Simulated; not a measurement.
# BSiNH (sextet): correlated methods under varied settings

What do other methods and options give for BSiNH (sextet) at this geometry, and how long do they take?

Computed with an electronic-structure code, Gaussian basis. Level: the settings change from run to run.

23 further runs of the same task are left out: 12 that didn't finish, 11 set aside as unsound or not needed.

## (1) The system

The geometry is a PBE0/def2-TZVP stationary point (not a proven minimum) of the parent state, kept for this charge and spin.

4 atoms, charge 0, spin multiplicity 6.

Atoms are counted from 1 here; the program's logs count them from 0.

Bond lengths: N1–B2 1.323 Å, B2–Si3 1.932 Å, Si3–H4 1.485 Å. Angles: N1–B2–Si3 176.5°, B2–Si3–H4 121.5°.

Coordinates:

| atom | x (Å) | y (Å) | z (Å) |
| --- | --- | --- | --- |
| N1 | 0.0000 | 0.0517 | 2.0353 |
| B2 | 0.0000 | 0.0445 | 0.7124 |
| Si3 | 0.0000 | -0.0834 | -1.2149 |
| H4 | 0.0000 | 1.1287 | -2.0727 |

## (2) CCSD on UHF/cc-pVDZ

The input, in.yaml:

```yaml
crystal:
  periodic: [false, false, false]
  atoms:
    - {symbol: N, position_ang: [0.000000, 0.051693, 2.035342]}
    - {symbol: B, position_ang: [0.000000, 0.044493, 0.712376]}
    - {symbol: Si, position_ang: [0.000000, -0.083412, -1.214889]}
    - {symbol: H, position_ang: [0.000000, 1.128664, -2.072682]}
basis:
  gaussian: {orbitals: cc-pVDZ}
magnetization: {spin_polarized: true, initial_magnetization: 5}
correlation: {method: ccsd, electrons: valence, diis_vectors: 4}
scf: {omitted_lower_state_checks: [cluster_reference]}
```

Run with:

```bash
> dft run in.yaml --threads 1 --pin off --events-out ev --progress --plain --max-ram 2393MiB
```

Log:

```text
Functional definition: HF
  name "HF"
  cite "Fock, Z. Phys. 61, 126 (1930) doi:10.1007/BF01340294"
  parent pbe
  exchange = exact_x
  correlation = 0
these checks for a lower state are left out or cut short: cluster_reference
496 factors; integrals over basis functions are off by at most 1.3e-3 eV
mean field evaluation 1: about -10022.5393 eV, gradient 1.1e1 eV
mean field evaluation 2: about -10022.6716 eV, gradient 1.1e1 eV
mean field evaluation 4: about -10024.5812 eV, gradient 1.7e0 eV
mean field evaluation 8: about -10024.7301 eV, gradient 4.0e-1 eV
mean field evaluation 16: about -10024.7473 eV, gradient 4.5e-6 eV
mean field evaluation 32: about -10019.5800 eV, gradient 8.1e0 eV
mean field -10024.74728997 eV, -368.4026678886 hartree, gradient 4.5e-6 eV, S^2 8.770466; 6 other end points of the search recorded, 0 dependent functions left out
7 core orbitals not correlated: weight in the atoms' cores, before any rotation towards them, 1.000 or more for the frozen orbitals, at most 0.000 for the correlated occupied ones
reference -10024.74728997 eV, -368.4026678886 hartree; 9, 4 occupied and 35, 40 virtual orbitals, 496 factors
second order -5.51543632 eV of doubles, -0.00000000 eV of singles
cycle   1  -6.35460623 eV  change   -8.4e-1 eV  update   7.2e-2
cycle   2  -6.66687551 eV  change   -3.1e-1 eV  update   3.0e-2
cycle   3  -6.69724792 eV  change   -3.0e-2 eV  update   1.2e-2
cycle   4  -6.69623387 eV  change    1.0e-3 eV  update   5.3e-3
cycle   5  -6.69660413 eV  change   -3.7e-4 eV  update   2.6e-3
cycle   6  -6.69691856 eV  change   -3.1e-4 eV  update   1.3e-3
cycle   7  -6.69693538 eV  change   -1.7e-5 eV  update   8.6e-4
cycle   8  -6.69692167 eV  change    1.4e-5 eV  update   6.5e-4
cycle   9  -6.69708841 eV  change   -1.7e-4 eV  update   5.0e-4
cycle  10  -6.69719894 eV  change   -1.1e-4 eV  update   3.5e-4
cycle  11  -6.69727457 eV  change   -7.6e-5 eV  update   2.1e-4
cycle  12  -6.69730910 eV  change   -3.5e-5 eV  update   1.3e-4
cycle  13  -6.69731987 eV  change   -1.1e-5 eV  update   7.6e-5
cycle  14  -6.69733607 eV  change   -1.6e-5 eV  update   4.7e-5
cycle  15  -6.69734111 eV  change   -5.0e-6 eV  update   2.4e-5
cycle  16  -6.69734421 eV  change   -3.1e-6 eV  update   1.5e-5
Total energy: -10031.44463418 eV, -368.6487907489 hartree
Checks for a lower state left out: cluster_reference
```

Run time: 1.2 s. Hardware: 1 thread of Arm Neoverse V2, shared host.

From the report: ⟨S²⟩ of the determinant 8.770 (pure sextet: 8.75); correlation -6.6973 eV; T1 0.019; largest double amplitude 0.03.

## (3) CCSD on ROHF/STO-3G

The input, in.yaml:

```yaml
crystal:
  periodic: [false, false, false]
  atoms:
    - {symbol: N, position_ang: [0.000000, 0.051693, 2.035342]}
    - {symbol: B, position_ang: [0.000000, 0.044493, 0.712376]}
    - {symbol: Si, position_ang: [0.000000, -0.083412, -1.214889]}
    - {symbol: H, position_ang: [0.000000, 1.128664, -2.072682]}
basis:
  gaussian: {orbitals: STO-3G}
magnetization: {spin_polarized: false, initial_magnetization: 5}
correlation: {method: ccsd, electrons: outside_noble_gas}
scf: {lower_state_search: full}
output: {forces: true}
```

Launched as before.

Log:

```text
Functional definition: HF
  name "HF"
  cite "Fock, Z. Phys. 61, 126 (1930) doi:10.1007/BF01340294"
  parent pbe
  exchange = exact_x
  correlation = 0
239 factors; integrals over basis functions are off by at most 3.4e-5 eV
mean field evaluation 1: about -9902.9500 eV, gradient 1.0e1 eV
mean field evaluation 2: about -9903.0038 eV, gradient 1.0e1 eV
mean field evaluation 4: about -9904.5198 eV, gradient 1.4e0 eV
mean field evaluation 8: about -9904.5526 eV, gradient 6.5e-2 eV
mean field evaluation 16: about -9904.4746 eV, gradient 1.3e0 eV
mean field evaluation 32: about -9902.7730 eV, gradient 5.5e0 eV
mean field evaluation 64: about -9904.4631 eV, gradient 1.1e0 eV
mean field evaluation 96: about -9902.7014 eV, gradient 5.1e0 eV
mean field evaluation 128: about -9807.4586 eV, gradient 1.1e2 eV
mean field evaluation 160: about -9841.7900 eV, gradient 5.1e1 eV
mean field evaluation 192: about -9828.6362 eV, gradient 6.2e1 eV
mean field evaluation 224: about -9904.5075 eV, gradient 1.5e-3 eV
mean field evaluation 256: about -9904.5524 eV, gradient 8.6e-7 eV
mean field evaluation 288: about -9904.1060 eV, gradient 4.9e0 eV
mean field evaluation 320: about -9903.4659 eV, gradient 1.0e-4 eV
mean field evaluation 352: about -9902.7589 eV, gradient 3.0e0 eV
mean field evaluation 384: about -9901.9956 eV, gradient 1.1e0 eV
mean field evaluation 416: about -9897.6738 eV, gradient 4.1e-2 eV
mean field evaluation 448: about -9896.6964 eV, gradient 7.9e-1 eV
mean field evaluation 480: about -9903.7238 eV, gradient 2.8e-4 eV
mean field evaluation 512: about -9902.6696 eV, gradient 5.3e-4 eV
mean field evaluation 544: about -9904.4367 eV, gradient 2.7e0 eV
mean field evaluation 576: about -9900.8725 eV, gradient 1.3e1 eV
mean field evaluation 608: about -9902.8766 eV, gradient 3.7e-2 eV
mean field evaluation 640: about -9903.7337 eV, gradient 1.9e-1 eV
mean field evaluation 672: about -9902.6833 eV, gradient 1.3e-2 eV
mean field -9904.55241720 eV, -363.9855877855 hartree, gradient 7.7e-6 eV, S^2 8.750000; 22 other end points of the search recorded, 0 dependent functions left out
mean field evaluation 704: about -9904.6596 eV, gradient 2.5e-1 eV
mean field evaluation 736: about -9903.8781 eV, gradient 9.9e-2 eV
determinant -9904.55241720 eV, -363.9855877855 hartree, with singles and doubles -9906.65859937 eV, -364.0629885526 hartree
determinant -9903.72381922 eV, -363.9551373711 hartree, with singles and doubles -9905.79518137 eV, -364.0312585261 hartree
determinant -9903.46593215 eV, -363.9456601962 hartree, with singles and doubles -9905.98454415 eV, -364.0382174799 hartree
determinant -9902.87663544 eV, -363.9240039416 hartree, with singles and doubles -9905.07284913 eV, -364.0047133062 hartree
determinant -9902.66955391 eV, -363.9163938358 hartree, with singles and doubles -9905.15393205 eV, -364.0076930482 hartree
determinant -9902.01765227 eV, -363.8924368922 hartree, with singles and doubles -9904.14952483 eV, -363.9707817640 hartree
7 core orbitals not correlated: weight in the atoms' cores, before any rotation towards them, 0.999 or more for the frozen orbitals, at most 0.000 for the correlated occupied ones
reference -9904.55241720 eV, -363.9855877855 hartree; 9, 4 occupied and 4, 9 virtual orbitals, 239 factors
second order -1.31105818 eV of doubles, -0.06487229 eV of singles
cycle   1  -2.10573970 eV  change    4.4e-4 eV  update   9.2e-4
cycle   2  -2.10529158 eV  change    4.5e-4 eV  update   7.2e-4
cycle   3  -2.10518527 eV  change    1.1e-4 eV  update   4.7e-4
cycle   4  -2.10553624 eV  change   -3.5e-4 eV  update   3.5e-4
cycle   5  -2.10577971 eV  change   -2.4e-4 eV  update   2.0e-4
cycle   6  -2.10581003 eV  change   -3.0e-5 eV  update   1.3e-4
cycle   7  -2.10570068 eV  change    1.1e-4 eV  update   6.2e-5
cycle   8  -2.10561623 eV  change    8.4e-5 eV  update   2.5e-5
cycle   9  -2.10560385 eV  change    1.2e-5 eV  update   1.4e-5
cycle  10  -2.10561405 eV  change   -1.0e-5 eV  update   9.0e-6
cycle  11  -2.10562438 eV  change   -1.0e-5 eV  update   5.2e-6
cycle  12  -2.10562353 eV  change    8.5e-7 eV  update   2.9e-6
cycle  13  -2.10562182 eV  change    1.7e-6 eV  update   1.8e-6
cycle  14  -2.10562214 eV  change   -3.2e-7 eV  update   1.2e-6
cycle  15  -2.10562275 eV  change   -6.1e-7 eV  update   6.4e-7
cycle  16  -2.10562257 eV  change    1.8e-7 eV  update   3.2e-7
the calculation of the forces begins
Total energy: -9906.65803977 eV, -364.0629679876 hartree
Atom 0 at     0.000000     0.051693     2.035342 Å, force     0.000000     0.390086    15.328597 eV/Å
Atom 1 at     0.000000     0.044493     0.712376 Å, force     0.000000    -0.452464   -16.286123 eV/Å
Atom 2 at     0.000000    -0.083412    -1.214889 Å, force    -0.000000     0.024827     0.647518 eV/Å
Atom 3 at     0.000000     1.128664    -2.072682 Å, force    -0.000000     0.037551     0.310008 eV/Å
Dipole moment:     0.000000    -0.118560    -0.361013 e Å
```

Wall time 0.96 s (1 thread of Arm Neoverse V2, shared host).

From the report: correlation -2.1056 eV; T1 0.019; largest double amplitude 0.05.

## (4) BCCD on UHF/STO-3G

Edit in.yaml of step 3 so:

```diff
@@ -9,5 +9,3 @@
   gaussian: {orbitals: STO-3G}
-magnetization: {spin_polarized: false, initial_magnetization: 5}
-correlation: {method: ccsd, electrons: outside_noble_gas}
-scf: {lower_state_search: full}
-output: {forces: true}
+magnetization: {spin_polarized: true, initial_magnetization: 5}
+correlation: {method: bccd, electrons: outside_noble_gas, diis_vectors: 2}
```

Launched as before.

Log:

```text
Functional definition: HF
  name "HF"
  cite "Fock, Z. Phys. 61, 126 (1930) doi:10.1007/BF01340294"
  parent pbe
  exchange = exact_x
  correlation = 0
239 factors; integrals over basis functions are off by at most 3.4e-5 eV
mean field evaluation 1: about -9902.6747 eV, gradient 9.4e0 eV
mean field evaluation 2: about -9902.7296 eV, gradient 9.3e0 eV
mean field evaluation 4: about -9904.5629 eV, gradient 1.6e0 eV
mean field evaluation 8: about -9904.6632 eV, gradient 1.7e-1 eV
mean field evaluation 16: about -9904.1143 eV, gradient 4.1e0 eV
mean field evaluation 32: about -9904.2827 eV, gradient 8.5e-1 eV
mean field evaluation 64: about -9903.5392 eV, gradient 2.9e-2 eV
mean field evaluation 96: about -9903.5392 eV, gradient 2.9e-2 eV
mean field evaluation 128: about -9903.8763 eV, gradient 5.3e-3 eV
mean field evaluation 160: about -9902.7615 eV, gradient 1.5e-3 eV
mean field evaluation 192: about -9897.7111 eV, gradient 6.1e-1 eV
mean field evaluation 224: about -9904.6658 eV, gradient 4.8e-4 eV
mean field evaluation 256: about -9903.4967 eV, gradient 7.3e-2 eV
mean field evaluation 288: about -9903.8762 eV, gradient 3.6e-2 eV
mean field evaluation 320: about -9895.1581 eV, gradient 1.6e1 eV
mean field -9904.66577521 eV, -363.9897536153 hartree, gradient 1.6e-6 eV, S^2 8.762779; 13 other end points of the search recorded, 0 dependent functions left out
determinant -9904.66577521 eV, -363.9897536153 hartree, with singles and doubles -9906.66106552 eV, -364.0630791817 hartree
determinant -9903.87628117 eV, -363.9607402446 hartree, with singles and doubles -9905.79712319 eV, -364.0313298867 hartree
determinant -9903.53922583 eV, -363.9483536894 hartree, with singles and doubles -9905.99222964 eV, -364.0384999165 hartree
determinant -9902.90723407 eV, -363.9251284206 hartree, with singles and doubles -9905.07367520 eV, -364.0047436637 hartree
determinant -9902.76148731 eV, -363.9197723258 hartree, with singles and doubles -9905.15934947 eV, -364.0078921348 hartree
determinant -9902.08944057 eV, -363.8950750638 hartree, with singles and doubles -9904.15042516 eV, -363.9708148505 hartree
7 core orbitals not correlated: weight in the atoms' cores, before any rotation towards them, 0.999 or more for the frozen orbitals, at most 0.000 for the correlated occupied ones
reference -9904.66577521 eV, -363.9897536153 hartree; 9, 4 occupied and 4, 9 virtual orbitals, 239 factors
second order -1.28352762 eV of doubles, -0.00000000 eV of singles
cycle   1  -1.99400934 eV  change    1.3e-3 eV  update   4.3e-3
cycle   2  -1.99166371 eV  change    2.3e-3 eV  update   1.4e-3
cycle   3  -1.99071942 eV  change    9.4e-4 eV  update   9.1e-4
cycle   4  -1.99097138 eV  change   -2.5e-4 eV  update   6.0e-4
cycle   5  -1.99132034 eV  change   -3.5e-4 eV  update   4.1e-4
cycle   6  -1.99147389 eV  change   -1.5e-4 eV  update   2.9e-4
cycle   7  -1.99143471 eV  change    3.9e-5 eV  update   1.7e-4
cycle   8  -1.99137234 eV  change    6.2e-5 eV  update   9.7e-5
cycle   9  -1.99132090 eV  change    5.1e-5 eV  update   5.9e-5
cycle  10  -1.99128642 eV  change    3.4e-5 eV  update   3.8e-5
cycle  11  -1.99126732 eV  change    1.9e-5 eV  update   2.8e-5
cycle  12  -1.99125722 eV  change    1.0e-5 eV  update   2.1e-5
cycle  13  -1.99125297 eV  change    4.3e-6 eV  update   1.7e-5
cycle  14  -1.99125228 eV  change    6.9e-7 eV  update   1.4e-5
Total energy: -9906.65702748 eV, -364.0629307867 hartree
```

Run time: 0.6 s. Hardware: 1 thread of Arm Neoverse V2, shared host.

From the report: ⟨S²⟩ of the determinant 8.763 (pure sextet: 8.75); correlation -1.9913 eV; largest double amplitude 0.05.

[end of part 1 of 2]
